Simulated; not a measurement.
# AlH₄− (triplet): from Hartree-Fock to the top rungs, aug-cc-pVDZ, part 2 of 2

Gaussian basis; aug-cc-pVDZ, core rule «outside noble gas», up to 5 orbitals frozen.

**7. CCSDT(Q) on ROHF**

Input file in.yaml:

```yaml
crystal:
  periodic: [false, false, false]
  atoms:
    - {symbol: Al, position_ang: [0.000000, 0.000000, 0.000000]}
    - {symbol: H, position_ang: [0.950024, 0.951316, 0.950557]}
    - {symbol: H, position_ang: [-0.953809, -0.947378, 0.950700]}
    - {symbol: H, position_ang: [-0.947451, 0.949943, -0.954490]}
    - {symbol: H, position_ang: [0.951236, -0.953882, -0.946767]}
basis:
  gaussian: {orbitals: aug-cc-pVDZ}
total_charge: -1
magnetization: {spin_polarized: false, initial_magnetization: 2}
correlation: {method: ccsdt_q, electrons: outside_noble_gas}
```

Command:

```
$ dft run in.yaml --threads 2 --pin off --events-out ev --progress --plain --max-ram 24576MiB --backend cuda --devices 0, --max-vram 18GiB
```

The program printed, shortened:

```text
Functional definition: HF
  name "HF"
  cite "Fock, Z. Phys. 61, 126 (1930) doi:10.1007/BF01340294"
  parent pbe
[...]
1071 factors; integrals over basis functions are off by at most 2.0e-7 eV
[...]
a density is far from that of the atoms, so the factors are made again for it
1122 factors; integrals over basis functions are off by at most 1.4e-7 eV
[...]
mean field -6641.19433092 eV, -244.0593900983 hartree, gradient 2.0e-6 eV, S^2 2.000000; 41 other end points of the search recorded, 0 dependent functions left out
[...]
determinant -6641.19433092 eV, -244.0593900983 hartree, with singles and doubles -6644.52799579 eV, -244.1819000225 hartree
determinant -6640.99173172 eV, -244.0519447150 hartree, with singles and doubles -6644.35168706 eV, -244.1754207963 hartree
determinant -6640.99165031 eV, -244.0519417233 hartree, with singles and doubles -6644.35083648 eV, -244.1753895378 hartree
[...]
determinant -6640.22772999 eV, -244.0238681691 hartree, with singles and doubles -6644.32622344 eV, -244.1744850253 hartree
determinant -6640.19907915 eV, -244.0228152703 hartree, with singles and doubles -6644.30501522 eV, -244.1737056376 hartree
determinant -6639.96137561 eV, -244.0140798262 hartree, with singles and doubles -6644.23542867 eV, -244.1711483789 hartree
[...]
5 core orbitals not correlated: weight in the atoms' cores, before any rotation towards them, 1.000 or more for the frozen orbitals, at most 0.000 for the correlated occupied ones
reference -6641.19433092 eV, -244.0593900983 hartree; 5, 3 occupied and 53, 55 virtual orbitals, 1122 factors
second order -2.46095022 eV of doubles, -0.02093040 eV of singles
cycle   1  -3.03027152 eV  change   -5.5e-1 eV  update   7.3e-2
[...]
cycle  40  -3.43490891 eV  change    9.2e-7 eV  update   7.6e-7
perturbative correction -0.00527339 eV, -0.0001937934 hartree
Total energy: -6644.63451322 eV, -244.1858144658 hartree
```

Run time: 31 s. Hardware: 1 × H100 (card shared with other runs) with 2 threads of AMD EPYC 7R13, shared host; peak host memory 0.84 GiB.

From the report: correlation -3.4402 eV; T1 0.046; largest double amplitude 0.10.

**8. CCSDT(Q) on UHF**

Changes to in.yaml since step 7:

```diff
@@ -11,3 +11,3 @@
 total_charge: -1
-magnetization: {spin_polarized: false, initial_magnetization: 2}
+magnetization: {spin_polarized: true, initial_magnetization: 2}
 correlation: {method: ccsdt_q, electrons: outside_noble_gas}
```

The command is unchanged.

The program printed, shortened:

```text
Functional definition: HF
  name "HF"
  cite "Fock, Z. Phys. 61, 126 (1930) doi:10.1007/BF01340294"
  parent pbe
[...]
1071 factors; integrals over basis functions are off by at most 2.0e-7 eV
[...]
a density is far from that of the atoms, so the factors are made again for it
1122 factors; integrals over basis functions are off by at most 1.4e-7 eV
[...]
mean field -6641.23189702 eV, -244.0607706270 hartree, gradient 7.9e-7 eV, S^2 2.007136; 43 other end points of the search recorded, 0 dependent functions left out
determinant -6641.23189702 eV, -244.0607706270 hartree, with singles and doubles -6644.52883591 eV, -244.1819308962 hartree
determinant -6641.04494590 eV, -244.0539002999 hartree, with singles and doubles -6644.35496016 eV, -244.1755410802 hartree
determinant -6641.04481953 eV, -244.0538956560 hartree, with singles and doubles -6644.35285771 eV, -244.1754638167 hartree
[...]
determinant -6640.54383109 eV, -244.0354846703 hartree, with singles and doubles -6644.33033860 eV, -244.1746362548 hartree
determinant -6640.50897699 eV, -244.0342038058 hartree, with singles and doubles -6644.30854012 eV, -244.1738351754 hartree
determinant -6640.25662588 eV, -244.0249300735 hartree, with singles and doubles -6644.23808151 eV, -244.1712458692 hartree
5 core orbitals not correlated: weight in the atoms' cores, before any rotation towards them, 1.000 or more for the frozen orbitals, at most 0.000 for the correlated occupied ones
reference -6641.23189702 eV, -244.0607706270 hartree; 5, 3 occupied and 53, 55 virtual orbitals, 1122 factors
second order -2.46134808 eV of doubles, -0.00000000 eV of singles
cycle   1  -3.00686403 eV  change   -5.5e-1 eV  update   7.1e-2
[...]
cycle  40  -3.39748981 eV  change    8.7e-7 eV  update   7.4e-7
perturbative correction -0.00582184 eV, -0.0002139487 hartree
Total energy: -6644.63520867 eV, -244.1858400232 hartree
```

Wall time 68 s (1 × H100 (card shared with other runs) with 2 threads of AMD EPYC 7R13, shared host); peak host memory 0.83 GiB.

From the report: ⟨S²⟩ of the determinant 2.007 (pure triplet: 2.00); correlation -3.4033 eV; T1 0.040; largest double amplitude 0.10.

**9. CASSCF and MRCISD+Q, 8 electrons in 8 orbitals**

Changes to in.yaml since step 8:

```diff
@@ -11,3 +11,3 @@
 total_charge: -1
-magnetization: {spin_polarized: true, initial_magnetization: 2}
-correlation: {method: ccsdt_q, electrons: outside_noble_gas}
+magnetization: {spin_polarized: false, initial_magnetization: 2}
+correlation: {method: fic_mrcisd_q, electrons: outside_noble_gas, active_space: {window: {electrons: 8, orbitals: 8}, shells: [{species: Al, l: s, shell: 3}, {species: Al, l: p, shell: 3}, {species: H, l: s, shell: 1}]}}
```

Same command.

The program printed, shortened:

```text
Functional definition: HF
  name "HF"
  cite "Fock, Z. Phys. 61, 126 (1930) doi:10.1007/BF01340294"
  parent pbe
[...]
1071 factors; integrals over basis functions are off by at most 2.0e-7 eV
[...]
a density is far from that of the atoms, so the factors are made again for it
1122 factors; integrals over basis functions are off by at most 1.4e-7 eV
[...]
mean field -6641.19433092 eV, -244.0593900983 hartree, gradient 7.1e-6 eV, S^2 2.000000; 26 other end points of the search recorded, 0 dependent functions left out
reference -6641.19433092 eV, -244.0593900983 hartree; 10, 8 occupied and 53, 55 virtual orbitals, 1122 factors
state -6642.45526210 eV, -244.1057284644 hartree
contracted CI cycle   1: correlation 0.00000000 eV, 0.0000000000 hartree, residual 1.02e1 eV
contracted CI cycle   2: correlation -1.90396391 eV, -0.0699693832 hartree, residual 2.23e0 eV
contracted CI cycle   3: correlation -2.00350473 eV, -0.0736274409 hartree, residual 6.66e-1 eV
contracted CI cycle   4: correlation -2.01196761 eV, -0.0739384458 hartree, residual 1.73e-1 eV
contracted CI cycle   5: correlation -2.01255483 eV, -0.0739600260 hartree, residual 5.24e-2 eV
contracted CI cycle   6: correlation -2.01261737 eV, -0.0739623240 hartree, residual 1.69e-2 eV
contracted CI cycle   7: correlation -2.01262419 eV, -0.0739625748 hartree, residual 6.65e-3 eV
contracted CI cycle   8: correlation -2.01262525 eV, -0.0739626137 hartree, residual 2.33e-3 eV
contracted CI cycle   9: correlation -2.01262538 eV, -0.0739626184 hartree, residual 7.68e-4 eV
state -6642.45526210 eV, -244.1057284644 hartree; corrected -6644.57729622 eV, -244.1837117797 hartree
Total energy: -6644.57729622 eV, -244.1837117797 hartree
Checks for a lower state left out: starts, orbital_swaps
```

It took 11 s on 1 × H100 (card shared with other runs) with 2 threads of AMD EPYC 7R13, shared host; peak host memory 0.83 GiB.

From the report: 2,500 determinants; active occupations 1.98, 1.97, 1.97, 1.01, 1.00, 0.03, 0.02, 0.02.

**10. CASSCF and NEVPT2, 8 electrons in 8 orbitals**

Changes to in.yaml since step 9:

```diff
@@ -12,2 +12,2 @@
 magnetization: {spin_polarized: false, initial_magnetization: 2}
-correlation: {method: fic_mrcisd_q, electrons: outside_noble_gas, active_space: {window: {electrons: 8, orbitals: 8}, shells: [{species: Al, l: s, shell: 3}, {species: Al, l: p, shell: 3}, {species: H, l: s, shell: 1}]}}
+correlation: {method: sc_nevpt2, electrons: outside_noble_gas, active_space: {window: {electrons: 8, orbitals: 8}, shells: [{species: Al, l: s, shell: 3}, {species: Al, l: p, shell: 3}, {species: H, l: s, shell: 1}]}}
```

Command:

```
$ dft run in.yaml --threads 1 --pin off --events-out ev --progress --plain --max-ram 4096MiB --backend cpu
```

The program printed, shortened:

```text
Functional definition: HF
  name "HF"
  cite "Fock, Z. Phys. 61, 126 (1930) doi:10.1007/BF01340294"
  parent pbe
[...]
1071 factors; integrals over basis functions are off by at most 2.0e-7 eV
[...]
a density is far from that of the atoms, so the factors are made again for it
1122 factors; integrals over basis functions are off by at most 1.4e-7 eV
[...]
mean field -6641.19433092 eV, -244.0593900983 hartree, gradient 7.4e-6 eV, S^2 2.000000; 23 other end points of the search recorded, 0 dependent functions left out
reference -6641.19433092 eV, -244.0593900983 hartree; 10, 8 occupied and 53, 55 virtual orbitals, 1122 factors
state -6642.45526210 eV, -244.1057284644 hartree
state -6642.45526210 eV, -244.1057284644 hartree; corrected -6643.78564496 eV, -244.1546191326 hartree
Total energy: -6643.78564496 eV, -244.1546191326 hartree
Checks for a lower state left out: starts, orbital_swaps
```

Wall time 12 s (1 thread of AMD EPYC 7R13, shared host).

From the report: 2,500 determinants; active occupations 1.98, 1.97, 1.97, 1.01, 1.00, 0.03, 0.02, 0.02.

**11. Natural occupations**

Natural occupations of the CASSCF valence state about the gap (report; correlated orbitals 1 to 8): 1.980, 1.967, 1.967, 1.005, 1.000, 0.033, 0.023, 0.023. The count of effectively unpaired electrons, Σ n²(2 − n)², is 2.02; a single determinant of this spin has 2.

**12. Misses and costs**

The yardstick is UCCSDT(Q), where the cluster series has nearly closed. Rows without a time come out of other runs: HF, MP2 and CCSD of CCSD(T), CCSDT of CCSDT(Q), CASSCF and MRCISD of the multireference runs. The times of RCCSD(T), UCCSD(T) include forces.

```tsv
method	energy from the lowest RHF (kcal/mol)	from UCCSDT(Q) (kcal/mol)	time
RHF	0.00	+79.35	
UHF	-0.87	+78.48	
RMP2	-57.23	+22.12	
UMP2	-57.63	+21.72	
CISD	-72.74	+6.61	9.5 s
RCCSD	-76.56	+2.79	
UCCSD	-76.58	+2.77	
RCCSD(T)	-78.30	+1.05	64 s
UCCSD(T)	-78.31	+1.04	65 s
BCCD(T)	-78.34	+1.01	58 s
RCCSDT	-79.21	+0.14	
UCCSDT	-79.22	+0.13	
RCCSDT(Q)	-79.33	+0.02	31 s (GPU)
UCCSDT(Q)	-79.35	0	68 s (GPU)
CASSCF valence	-29.08	+50.27	
NEVPT2 valence	-59.76	+19.59	12 s
MRCISD valence	-75.49	+3.86	
MRCISD+Q valence	-78.01	+1.34	11 s (GPU)
```

Some runs used a GPU and others CPU threads alone; cost is compared among the CPU runs only.

Among the levels timed on like hardware, those that no quicker one beats, quickest first: CISD (9.5 s, +6.61 kcal/mol); BCCD(T) (58 s, +1.01 kcal/mol).


**13. Results**

What follows sums up all 2 parts.

| quantity | value |
| --- | --- |
| UCCSDT(Q) below the RHF energy | -3.4409 eV |
| RMP2 from UCCSDT(Q) | +22.12 kcal/mol |
| UMP2 from UCCSDT(Q) | +21.72 kcal/mol |
| RCCSD from UCCSDT(Q) | +2.79 kcal/mol |
| RCCSD(T) from UCCSDT(Q) | +1.05 kcal/mol |
| UCCSD(T) from UCCSDT(Q) | +1.04 kcal/mol |
| RCCSDT(Q) from UCCSDT(Q) | +0.02 kcal/mol |
| NEVPT2 valence from UCCSDT(Q) | +19.59 kcal/mol |
| MRCISD+Q valence from UCCSDT(Q) | +1.34 kcal/mol |
| levels within 1 kcal/mol (43 meV) | RCCSDT, UCCSDT, RCCSDT(Q) |
| T1 diagnostic | 0.037 |
| effectively unpaired electrons | 2.02 |

RCCSD(T) lands +1.05 kcal/mol from the yardstick (1.3 % of the correlation energy). One determinant dominates. Of the multireference levels listed MRCISD+Q valence comes nearest in total energy (+1.34 kcal/mol), which doesn't show that its space is the better one. These misses are within one basis, not against nature; the frozen cores of restricted and unrestricted runs differ, which can shift their rows. The highest orbital lies above zero: the basis alone holds the extra electron.

BCCD(T) reaches 1.01 kcal/mol from the reference in 58 s; the quickest level in the cost chart, CISD, takes 9.5 s and misses by 6.61 kcal/mol.
